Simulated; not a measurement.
**AlH₂+ (singlet): one geometry, many settings**

What do other methods and options give for AlH₂+ (singlet) at this geometry, and how long do they take?

Method: the settings change from run to run; program: unnamed code, Gaussian basis.

24 further runs of the same task are left out: 5 for a known fault of the program, 7 that didn't finish, 12 set aside as unsound or not needed.

## (1) The system

The geometry is a PBE0/def2-TZVP stationary point (not a proven minimum) of the parent state, kept for this charge and spin.

3 atoms, charge 1, spin multiplicity 1.

Atoms are counted from 1 here; the program's logs count them from 0.

Bond lengths: Al1–H2 1.722 Å, Al1–H3 1.722 Å. Angles: H2–Al1–H3 63.0°.

## (2) CCSDT(Q) on RHF/def2-SVPD

Contents of in.yaml:

```yaml
crystal:
  periodic: [false, false, false]
  atoms:
    - {symbol: Al, position_ang: [0.000000, 0.000000, -0.102095]}
    - {symbol: H, position_ang: [0.000000, 0.899579, 1.366496]}
    - {symbol: H, position_ang: [0.000000, -0.899579, 1.366496]}
basis:
  gaussian: {orbitals: def2-SVPD}
total_charge: 1
magnetization: {spin_polarized: false}
correlation: {method: ccsdt_q, electrons: outside_noble_gas}
accuracy: high
scf: {lower_state_search: off}
output: {forces: true}
```

The run is started by

```sh
$ dft run in.yaml --threads 1 --pin off --events-out ev --progress --plain --max-ram 2393MiB
```

Log:

```text
Functional definition: HF
  name "HF"
  cite "Fock, Z. Phys. 61, 126 (1930) doi:10.1007/BF01340294"
  parent pbe
  exchange = exact_x
  correlation = 0
these checks for a lower state are left out or cut short: starts, cluster_reference, orbital_swaps, neighbouring_geometries, increment
722 factors; integrals over basis functions are off by at most 3.9e-9 eV
mean field evaluation 1: about -6598.7235 eV, gradient 1.3e1 eV
mean field evaluation 2: about -6598.7253 eV, gradient 1.3e1 eV
mean field evaluation 4: about -6599.7163 eV, gradient 6.9e-1 eV
mean field evaluation 8: about -6599.7238 eV, gradient 1.4e-3 eV
mean field -6599.72382003 eV, -242.5353769327 hartree, gradient 8.7e-9 eV, S^2 0.000000; 0 other end points of the search recorded, 0 dependent functions left out; unrestricted orbitals would lower it
5 core orbitals not correlated: weight in the atoms' cores, before any rotation towards them, 1.000 or more for the frozen orbitals, at most 0.000 for the correlated occupied ones
reference -6599.72382003 eV, -242.5353769327 hartree; 2, 2 occupied and 33, 33 virtual orbitals, 722 factors
second order -1.78817760 eV of doubles, -0.00000000 eV of singles
cycle   1  -2.20703809 eV  change   -4.2e-1 eV  update   8.4e-2
cycle   2  -2.56152604 eV  change   -3.5e-1 eV  update   5.2e-2
cycle   3  -2.63167347 eV  change   -7.0e-2 eV  update   3.1e-2
cycle   4  -2.67077089 eV  change   -3.9e-2 eV  update   2.3e-2
cycle   5  -2.72078208 eV  change   -5.0e-2 eV  update   1.3e-2
cycle   6  -2.72334534 eV  change   -2.6e-3 eV  update   5.2e-3
cycle   7  -2.72953620 eV  change   -6.2e-3 eV  update   2.1e-3
cycle   8  -2.73297798 eV  change   -3.4e-3 eV  update   7.7e-4
cycle   9  -2.73218020 eV  change    8.0e-4 eV  update   3.2e-4
cycle  10  -2.73217310 eV  change    7.1e-6 eV  update   1.2e-4
cycle  11  -2.73215067 eV  change    2.2e-5 eV  update   4.7e-5
cycle  12  -2.73215778 eV  change   -7.1e-6 eV  update   2.0e-5
cycle  13  -2.73215959 eV  change   -1.8e-6 eV  update   6.1e-6
cycle  14  -2.73215372 eV  change    5.9e-6 eV  update   2.4e-6
cycle  15  -2.73215246 eV  change    1.3e-6 eV  update   9.1e-7
cycle  16  -2.73215288 eV  change   -4.2e-7 eV  update   3.2e-7
cycle  17  -2.73215274 eV  change    1.4e-7 eV  update   1.3e-7
cycle  18  -2.73215288 eV  change   -1.3e-7 eV  update   9.4e-8
cycle  19  -2.73215294 eV  change   -6.3e-8 eV  update   3.5e-8
cycle  20  -2.73215285 eV  change    8.9e-8 eV  update   4.2e-8
cycle  21  -2.73215280 eV  change    5.0e-8 eV  update   2.0e-8
cycle  22  -2.73215277 eV  change    3.1e-8 eV  update   8.4e-9
cycle  23  -2.73215276 eV  change    1.0e-8 eV  update   2.6e-9
cycle  24  -2.73215276 eV  change    1.5e-9 eV  update  9.3e-10
cycle  25  -2.73215276 eV  change   1.2e-10 eV  update  4.1e-10
cycle  26  -2.73215276 eV  change  -2.4e-10 eV  update  2.0e-10
cycle  27  -2.73215276 eV  change  -3.8e-10 eV  update  1.2e-10
cycle  28  -2.73215276 eV  change  -9.9e-11 eV  update  6.3e-11
perturbative correction 0.00122383 eV, 0.0000449749 hartree
the calculation of the forces begins
Total energy: -6602.45474896 eV, -242.6357367197 hartree
Atom 0 at     0.000000     0.000000    -0.102095 Å, force     0.000000    -0.000000     2.671831 eV/Å
Atom 1 at     0.000000     0.899579     1.366496 Å, force     0.000000     1.995477    -1.335916 eV/Å
Atom 2 at     0.000000    -0.899579     1.366496 Å, force    -0.000000    -1.995477    -1.335916 eV/Å
Dipole moment:    -0.000000    -0.000000    -0.501449 e Å
Checks for a lower state left out: starts, cluster_reference, orbital_swaps, neighbouring_geometries, increment
```

It took 9 s on 1 thread of Arm Neoverse V1, shared host; peak memory 0.3 GiB.

From the report: correlation -2.7309 eV; T1 0.044; largest double amplitude 0.31.

## (3) MP2 on RHF/cc-pVDZ

Contents of in.yaml:

```yaml
crystal:
  periodic: [false, false, false]
  atoms:
    - {symbol: Al, position_ang: [0.000000, 0.000000, -0.102095]}
    - {symbol: H, position_ang: [0.000000, 0.899579, 1.366496]}
    - {symbol: H, position_ang: [0.000000, -0.899579, 1.366496]}
basis:
  gaussian: {orbitals: cc-pVDZ}
total_charge: 1
magnetization: {spin_polarized: false}
correlation: {method: mp2, electrons: outside_noble_gas}
output: {forces: true}
```

The command is unchanged.

Log:

```text
Functional definition: HF
  name "HF"
  cite "Fock, Z. Phys. 61, 126 (1930) doi:10.1007/BF01340294"
  parent pbe
  exchange = exact_x
  correlation = 0
267 factors; integrals over basis functions are off by at most 1.2e-3 eV
mean field evaluation 1: about -6600.8404 eV, gradient 1.2e1 eV
mean field evaluation 2: about -6600.8415 eV, gradient 1.2e1 eV
mean field evaluation 4: about -6601.8023 eV, gradient 7.0e-1 eV
mean field evaluation 8: about -6601.8101 eV, gradient 1.2e-3 eV
mean field -6601.81009710 eV, -242.6120462007 hartree, gradient 2.9e-6 eV, S^2 0.000000; 0 other end points of the search recorded, 0 dependent functions left out; unrestricted orbitals would lower it
mean field evaluation 16: about -6602.1120 eV, gradient 8.5e0 eV
unrestricted determinant -6603.28288578 eV, -242.6661701867 hartree, S^2 1.0036
5 core orbitals not correlated: weight in the atoms' cores, before any rotation towards them, 1.000 or more for the frozen orbitals, at most 0.000 for the correlated occupied ones
reference -6601.81009710 eV, -242.6120462007 hartree; 2, 2 occupied and 21, 21 virtual orbitals, 267 factors
second order -1.72501873 eV of doubles, -0.00000000 eV of singles
the calculation of the forces begins
mean field evaluation 32: about -6601.8101 eV, gradient 2.9e-6 eV
Total energy: -6603.53511582 eV, -242.6754394697 hartree
Atom 0 at     0.000000     0.000000    -0.102095 Å, force     0.000000     0.000000     4.651221 eV/Å
Atom 1 at     0.000000     0.899579     1.366496 Å, force     0.000000     2.290413    -2.325610 eV/Å
Atom 2 at     0.000000    -0.899579     1.366496 Å, force    -0.000000    -2.290413    -2.325610 eV/Å
Dipole moment:    -0.000000     0.000000    -0.748370 e Å
```

Run time: 0.21 s. Hardware: 1 thread of Arm Neoverse V1, shared host.

## (4) CCSDT(Q) on RHF/6-31G

Edit in.yaml of step 3 so:

```diff
@@ -7,6 +7,7 @@
 basis:
-  gaussian: {orbitals: cc-pVDZ}
+  gaussian: {orbitals: 6-31G}
 total_charge: 1
 magnetization: {spin_polarized: false}
-correlation: {method: mp2, electrons: outside_noble_gas}
+correlation: {method: ccsdt_q, electrons: valence}
+scf: {lower_state_search: off}
 output: {forces: true}
```

The command is unchanged.

Log:

```text
Functional definition: HF
  name "HF"
  cite "Fock, Z. Phys. 61, 126 (1930) doi:10.1007/BF01340294"
  parent pbe
  exchange = exact_x
  correlation = 0
these checks for a lower state are left out or cut short: starts, cluster_reference, orbital_swaps, neighbouring_geometries, increment
345 factors; integrals over basis functions are off by at most 8.2e-8 eV
mean field evaluation 1: about -6599.9987 eV, gradient 1.1e1 eV
mean field evaluation 2: about -6599.9980 eV, gradient 1.1e1 eV
mean field evaluation 4: about -6600.9643 eV, gradient 7.8e-1 eV
mean field evaluation 8: about -6600.9723 eV, gradient 1.3e-3 eV
mean field -6600.97234888 eV, -242.5812595217 hartree, gradient 6.2e-6 eV, S^2 0.000000; 0 other end points of the search recorded, 0 dependent functions left out; unrestricted orbitals would lower it
5 core orbitals not correlated: weight in the atoms' cores, before any rotation towards them, 1.000 or more for the frozen orbitals, at most 0.000 for the correlated occupied ones
reference -6600.97234888 eV, -242.5812595217 hartree; 2, 2 occupied and 10, 10 virtual orbitals, 345 factors
second order -1.20208724 eV of doubles, -0.00000000 eV of singles
cycle   1  -1.60869643 eV  change   -4.1e-1 eV  update   9.4e-2
cycle   2  -2.05935328 eV  change   -4.5e-1 eV  update   6.3e-2
cycle   3  -2.13903991 eV  change   -8.0e-2 eV  update   3.5e-2
cycle   4  -2.21504404 eV  change   -7.6e-2 eV  update   2.3e-2
cycle   5  -2.27220009 eV  change   -5.7e-2 eV  update   1.2e-2
cycle   6  -2.27431531 eV  change   -2.1e-3 eV  update   3.2e-3
cycle   7  -2.28365787 eV  change   -9.3e-3 eV  update   1.1e-3
cycle   8  -2.28146340 eV  change    2.2e-3 eV  update   3.6e-4
cycle   9  -2.28147799 eV  change   -1.5e-5 eV  update   8.5e-5
cycle  10  -2.28152327 eV  change   -4.5e-5 eV  update   3.4e-5
cycle  11  -2.28144769 eV  change    7.6e-5 eV  update   1.7e-5
cycle  12  -2.28144841 eV  change   -7.2e-7 eV  update   2.6e-6
cycle  13  -2.28144579 eV  change    2.6e-6 eV  update   9.9e-7
cycle  14  -2.28144539 eV  change    4.0e-7 eV  update   2.2e-7
perturbative correction 0.01027597 eV, 0.0003776351 hartree
the calculation of the forces begins
Total energy: -6603.24351830 eV, -242.6647234583 hartree
Atom 0 at     0.000000     0.000000    -0.102095 Å, force     0.000000    -0.000000     1.173503 eV/Å
Atom 1 at     0.000000     0.899579     1.366496 Å, force     0.000000     2.163887    -0.586752 eV/Å
Atom 2 at     0.000000    -0.899579     1.366496 Å, force     0.000000    -2.163887    -0.586752 eV/Å
Dipole moment:     0.000000     0.000000    -0.425287 e Å
Checks for a lower state left out: starts, cluster_reference, orbital_swaps, neighbouring_geometries, increment
```

It took 0.45 s on 1 thread of Arm Neoverse V1, shared host.

From the report: correlation -2.2712 eV; T1 0.053; largest double amplitude 0.38.

(Part 1 of 2 ends here.)
